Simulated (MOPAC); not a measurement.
MOPAC input (PM7):

```
PM7 FORCE THERMO(298,298) PRECISE LET UHF MS=0.5 GEO-OK AUX(PRECISION=9) THREADS=1
C4H4N

H     0.00183420 1    0.05061796 1    2.08017799 1
N     0.00116102 1    0.04578348 1    1.08819814 1
C     0.01265170 1    1.19527191 1    0.27922543 1
C    -0.01114153 1   -1.08420825 1    0.27970690 1
C     0.00673720 1    0.70567074 1   -1.00149363 1
C    -0.00780344 1   -0.68333443 1   -1.06841233 1
H     0.02323474 1    2.18540195 1    0.67416038 1
H    -0.02122902 1   -2.07506075 1    0.68617826 1
H    -0.01486632 1   -1.30804023 1   -1.93199945 1
```

Output:

```
 *******************************************************************************
 **                                                                           **
 **                              MOPAC v23.2.5                                **
 **                                                                           **
 *******************************************************************************
 ** MOPAC's Digital Object Identifier: https://doi.org/10.5281/zenodo.6511958 **
 **                                                                           **
 ** Please cite the open-source release paper for use of this MOPAC version:  **
 ** J. E. Moussa and J. J. P. Stewart (2026)                                  **
 ** MOPAC: An open-source semiempirical molecular orbital program             **
 ** J. Open Source Softw., 11(119), 8025, https://doi.org/10.21105/joss.08025 **
 *******************************************************************************

                              PM7 CALCULATION RESULTS

 *******************************************************************************
 *  PM7        - The PM7 Hamiltonian to be used
 *  GEO-OK     - OVERRIDE INTERATOMIC DISTANCE AND OTHER SAFETY CHECKS
 *  UHF        - UNRESTRICTED HARTREE-FOCK CALCULATION
 *  MS=        - IN MECI, MAGNETIC COMPONENT OF SPIN =  0.5
 *  LET        - OVERRIDE SOME SAFETY CHECKS
 *  PRECISE    - TIGHTER CRITERIA TO BE USED
 *  FORCE      - FORCE CALCULATION SPECIFIED
 *  AUX        - OUTPUT AUXILIARY INFORMATION
 *  THERMO     - THERMODYNAMIC QUANTITIES TO BE CALCULATED
 *******************************************************************************
PM7 FORCE THERMO(298,298) PRECISE LET UHF MS=0.5 GEO-OK AUX(PRECISION=9) THREADS=1
 C4H4N

   ATOM   CHEMICAL          X               Y               Z
  NUMBER   SYMBOL      (ANGSTROMS)     (ANGSTROMS)     (ANGSTROMS)

     1       H          0.00183420  *   0.05061796  *   2.08017799  *
     2       N          0.00116102  *   0.04578348  *   1.08819814  *
     3       C          0.01265170  *   1.19527191  *   0.27922543  *
     4       C         -0.01114153  *  -1.08420825  *   0.27970690  *
     5       C          0.00673720  *   0.70567074  *  -1.00149363  *
     6       C         -0.00780344  *  -0.68333443  *  -1.06841233  *
     7       H          0.02323474  *   2.18540195  *   0.67416038  *
     8       H         -0.02122902  *  -2.07506075  *   0.68617826  *
     9       H         -0.01486632  *  -1.30804023  *  -1.93199945  *

          CARTESIAN COORDINATES

    NO.       ATOM           X           Y           Z

     1         H          0.0018      0.0506      2.0802
     2         N          0.0012      0.0458      1.0882
     3         C          0.0127      1.1953      0.2792
     4         C         -0.0111     -1.0842      0.2797
     5         C          0.0067      0.7057     -1.0015
     6         C         -0.0078     -0.6833     -1.0684
     7         H          0.0232      2.1854      0.6742
     8         H         -0.0212     -2.0751      0.6862
     9         H         -0.0149     -1.3080     -1.9320

 General Reference for PM7:
 "Optimization of Parameters for Semiempirical Methods VI: More Modifications to the
 NDDO Approximations and Re-optimization of Parameters", J. J. P. Stewart, J. Mol. Mod., 1:32, 19 (2013)
 https://link.springer.com/article/10.1007/s00894-012-1667-x
[...]
 FORCE CONSTANT      2.9327

 VIBRATION         17   11A'         ATOM PAIR     ENERGY CONTRIBUTION    RADIAL
 FREQUENCY          1660.03         C 3 -- C 5         +25.2% ( 80.6%)     91.8%
 TRANSITION DIPOLE   0.2457         C 5 -- C 6         +13.5% ( 59.1%)     42.3%
 TRAVEL (Ang.)       0.1134         C 4 -- C 5         +11.6% ( 54.7%)     22.2%
 REDUCED MASS        3.1590         N 2 -- C 5         +10.6% ( 52.3%)     61.2%
 EFFECTIVE MASS     10.8463
 FORCE CONSTANT      5.1289

 VIBRATION         18   12A'         ATOM PAIR     ENERGY CONTRIBUTION    RADIAL
 FREQUENCY          2778.42         C 4 -- H 8         +89.1% ( 97.1%)    100.0%
 TRANSITION DIPOLE   1.0753         C 3 -- H 7          +4.2% ( 21.0%)     99.9%
 TRAVEL (Ang.)       0.1712         C 4 -- C 5          +1.4% ( 12.0%)     95.3%
 REDUCED MASS        0.8277         C 3 -- C 4          +1.3% ( 11.9%)     67.0%
 EFFECTIVE MASS      1.4291
 FORCE CONSTANT      3.7646

 VIBRATION         19   13A'         ATOM PAIR     ENERGY CONTRIBUTION    RADIAL
 FREQUENCY          2796.53         C 3 -- H 7         +84.3% ( 94.1%)    100.0%
 TRANSITION DIPOLE   1.0568         C 6 -- H 9          +7.0% ( 27.1%)    100.0%
 TRAVEL (Ang.)       0.1811         C 4 -- H 8          +2.7% ( 16.7%)    100.0%
 REDUCED MASS        0.7352         C 3 -- C 4          +1.5% ( 12.6%)     91.6%
 EFFECTIVE MASS      1.4604
 FORCE CONSTANT      3.3877

 VIBRATION         20   14A'         ATOM PAIR     ENERGY CONTRIBUTION    RADIAL
 FREQUENCY          2809.75         C 6 -- H 9         +85.5% ( 94.7%)    100.0%
 TRANSITION DIPOLE   0.9464         C 3 -- H 7          +4.8% ( 22.4%)    100.0%
 TRAVEL (Ang.)       0.1786         H 1 -- N 2          +3.3% ( 18.5%)     99.9%
 REDUCED MASS        0.7522         C 4 -- H 8          +1.7% ( 13.3%)     98.8%
 EFFECTIVE MASS      1.4788
 FORCE CONSTANT      3.4987

 VIBRATION         21   15A'         ATOM PAIR     ENERGY CONTRIBUTION    RADIAL
 FREQUENCY          2842.16         H 1 -- N 2         +90.8% ( 97.3%)    100.0%
 TRANSITION DIPOLE   1.1727         C 6 -- H 9          +1.8% ( 13.9%)    100.0%
 TRAVEL (Ang.)       0.1672         C 3 -- H 7          +1.8% ( 13.8%)     99.5%
 REDUCED MASS        0.8484         N 2 -- C 6          +1.1% ( 10.7%)     94.7%
 EFFECTIVE MASS      1.4540
 FORCE CONSTANT      4.0380

      SYMMETRY NUMBER FOR POINT-GROUP Cs  =  1

          SYSTEM IS A GROUND STATE

 C4H4N

          MOLECULE IS NOT LINEAR

          THERE ARE 21 GENUINE VIBRATIONS IN THIS SYSTEM
          THIS THERMODYNAMICS CALCULATION IS LIMITED TO
          MOLECULES WHICH HAVE NO INTERNAL ROTATIONS

                    CALCULATED THERMODYNAMIC PROPERTIES
                                          *
   TEMP. (K)   PARTITION FUNCTION   H.O.F.    ENTHALPY  HEAT CAPACITY ENTROPY
                                   KCAL/MOL   CAL/MOLE    CAL/K/MOL  CAL/K/MOL

 298.00  VIB.     0.1448D+01                   668.4453     7.7155     2.9783
         ROT.     0.4213D+05                   888.2803     2.9808    24.1415
         INT.     0.6099D+05                  1556.7256    10.6963    27.1198
         TRA.     0.5193D+27                  1480.4672     4.9680    38.4809
         TOT.                       89.594    3037.1928    15.6644    65.6007

   *: NOTE: HEATS OF FORMATION ARE RELATIVE TO THE
            ELEMENTS IN THEIR STANDARD STATE AT 298K
              (=  Standard Enthalpy of Formation).

            Hvib:  Zero-point energy is not included.
                   frequencies of less than zero cm-1 are not included.
            Hrot = (3/2)RT
            Htra = (3/2)RT + pV = (5/2)RT

            Heat capacity is Cp, not Cv

          For more information, see: HTTP://OpenMOPAC.net/Manual/thermochemistry.html

           FORCE CONSTANT IN CARTESIAN COORDINATES (Millidynes/A)

    ATOM   CHEMICAL       X               Y               Z
   NUMBER   SYMBOL  FORCE CONSTANT  FORCE CONSTANT  FORCE CONSTANT

      1       H        4.530937        1.095254        0.159742
      2       N       11.953502       10.121015        0.833569
      3       C       10.127437       11.008701        1.845063
      4       C        9.977397       11.147676        1.945300
      5       C        9.520867        9.515881        1.105894
      6       C       10.775286       10.207415        2.106128
      7       H        1.266132        3.883676        0.329922
      8       H        1.282740        3.854008        0.341032
      9       H        3.159846        1.980289        0.363576

 **********************
 *                    *
 * JOB ENDED NORMALLY *
 *                    *
 **********************

 == MOPAC DONE ==
```
